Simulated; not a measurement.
We consider 2H WSe2, described by revPBE (plane waves, PAW).

Settings: plane-wave cutoff 520 eV, 12×12×4 k mesh (along the axes of the cell as run), Fermi–Dirac smearing 0.01 eV, no spin polarisation, scalar-relativistic PAW data made under PBE.

Computed at the level's own relaxed cell.

### Question
Give the computed Γ–Γ gap and lattice constant a.

### Answer

- Γ–Γ gap = 3.07 eV
- lattice constant a = 3.341 Å

Measured, for comparison: lattice constant a 3.282 Å (300 K, no zero-point or thermal correction; as tabulated in arXiv:1605.07067). Computed (rounded) less measured: lattice constant a +1.8 %.

Note: revPBE was run without a dispersion term and hardly binds the layers. The relaxed cell has c = 18.83 Å, far longer than in the real crystal, so the gap is that of nearly separate layers, and the energy is too flat along c to give a meaningful equilibrium volume.

Spin–orbit coupling is not included.

Computed values are for the static lattice.
